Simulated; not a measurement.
Zinc-blende AlAs was calculated with r²SCAN50 (plane waves, PAW).

Numerical settings: plane-wave cutoff 520 eV, 8×8×8 k mesh, Fermi–Dirac smearing 0.01 eV, scalar-relativistic PAW data made under PBE.

Energies at three volumes about the minimum:

```json
[
 {"V (Å³/atom)": "21.690", "E − E_lowest (meV/atom)": "5.55"},
 {"V (Å³/atom)": "22.246", "E − E_lowest (meV/atom)": "0.00"},
 {"V (Å³/atom)": "22.955", "E − E_lowest (meV/atom)": "3.83"}
]
```

### Question
Fit a parabola by hand: where is the minimum, what lattice constant follows, and what is the bulk modulus?

### Answer
Slopes: (0.00 − 5.55)/(22.246 − 21.690) = -9.982 and (3.83 − 0.00)/(22.955 − 22.246) = 5.402 meV/Å³. Curvature E″ = 2 × (5.402 − (-9.982))/(22.955 − 21.690) = 24.323 meV/Å⁶. From the middle of the first interval, the slope vanishes at V0 = 21.9680 − (-9.982)/24.323 = 22.378 Å³/atom. B = V0 E″ = 22.378 × 24.323 meV/Å³ × 0.1602 GPa per meV/Å³ = 87.2 GPa. With 8 atoms in the cube, a = (8 × 22.378)^(1/3) = 5.636 Å. The full Birch–Murnaghan fit to all volumes gives V0 = 22.364 Å³/atom and B0 = 85.6 GPa.

Measured, for comparison: bulk modulus 75 GPa (0 K value with the zero-point phonon effect removed; as tabulated in Mejia-Rodriguez and Trickey (2018), arXiv:1807.09216); lattice constant a 5.649 Å (static lattice: zero-point anharmonic expansion removed; as tabulated in Mejia-Rodriguez and Trickey (2018), arXiv:1807.09216). Computed (rounded) less measured: bulk modulus +14 %.

The program is a quantum-chemistry and plane-wave code.
